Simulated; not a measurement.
# CH4Si (singlet): trial inputs and their diagnosis

2 inputs are run for CH4Si (singlet) as typed; the log has to tell whether the result can be used and what must change.

Program: an electronic-structure code, Gaussian basis. Level of theory: the settings change from run to run. These are calculated values, not measurements.

23 further runs of the same task are left out: 10 that didn't finish, 13 set aside as unsound or not needed.

## (1) The system

The geometry is a PBE0/def2-TZVP stationary point (not a proven minimum).

6 atoms, charge 0, spin multiplicity 1.

Atoms are counted from 1 here; the program's logs count them from 0.

Bond lengths: Si1–C2 1.699 Å, Si1–H3 1.478 Å, Si1–H4 1.478 Å, C2–H5 1.084 Å, C2–H6 1.084 Å. Angles: C2–Si1–H3 122.7°, C2–Si1–H4 122.7°, H3–Si1–H4 114.7°, Si1–C2–H5 122.2°, Si1–C2–H6 122.2°, H5–C2–H6 115.7°.

## (2) Try 1

Input file in.yaml:

```yaml
crystal:
  periodic: [false, false, false]
  atoms:
    - {symbol: Si, position_ang: [0.000000, 0.000000, 0.529889]}
    - {symbol: C, position_ang: [0.000000, 0.000000, -1.168891]}
    - {symbol: H, position_ang: [0.000000, 1.244456, 1.327628]}
    - {symbol: H, position_ang: [0.000000, -1.244456, 1.327628]}
    - {symbol: H, position_ang: [0.000000, 0.917470, -1.745809]}
    - {symbol: H, position_ang: [0.000000, -0.917470, -1.745809]}
basis:
  gaussian: {orbitals: cc-pVDZ}
magnetization: {spin_polarized: false}
hamiltonian: {pseudopotentials: {relativity: scalar}}
correlation: {method: ccsd_t, frozen_orbitals: {Si: 0}}
scf: {lower_state_search: full}
```

The run is started by

```bash
$ dft run in.yaml --threads 1 --pin off --events-out ev --progress --plain --max-ram 2393MiB
```

Standard output:

```text
Functional definition: HF
  name "HF"
  cite "Fock, Z. Phys. 61, 126 (1930) doi:10.1007/BF01340294"
  parent pbe
  exchange = exact_x
  correlation = 0
Error: "frozen_orbitals" has no count for C
```

It took 0.03 s on 1 thread of Arm Neoverse V1, shared host.

**Diagnosis.** The run was refused. To mend it, leave frozen_orbitals out, or give each element a count that its core has.

## (3) Try 2

Input file in.yaml:

```yaml
crystal:
  periodic: [false, false, false]
  atoms:
    - {symbol: Si, position_ang: [0.000000, 0.000000, 0.529889]}
    - {symbol: C, position_ang: [0.000000, 0.000000, -1.168891]}
    - {symbol: H, position_ang: [0.000000, 1.244456, 1.327628]}
    - {symbol: H, position_ang: [0.000000, -1.244456, 1.327628]}
    - {symbol: H, position_ang: [0.000000, 0.917470, -1.745809]}
    - {symbol: H, position_ang: [0.000000, -0.917470, -1.745809]}
basis:
  gaussian: {orbitals: "6-31++G**"}
correlation: {method: fic_mrcisd_q, electrons: valence, active_space: {window: {electrons: 2, orbitals: 2}}}
accuracy: high
magnetization: {spin_polarized: true, initial_magnetization: 0}
```

The command is unchanged.

Standard output:

```text
Error: invalid value for `correlation.active_space`: it starts from restricted Hartree–Fock orbitals; set hamiltonian.xc: hf without magnetization.spin_polarized
```

Run time: 0.03 s. Hardware: 1 thread of Arm Neoverse V1, shared host.

Diagnosis: The run was refused. An active space is asked on unrestricted orbitals. To mend it, drop spin_polarized: true.

## (4) How the runs ended

```tsv
try	level	ended	cause	time
1	CCSD(T) on RHF/cc-pVDZ	refused	the frozen-orbital counts are incomplete or too large	0.03 s
2	MRCISD+Q(2,2)/6-31++G**	refused	an active space is asked on unrestricted orbitals	0.03 s
```

2 refused.
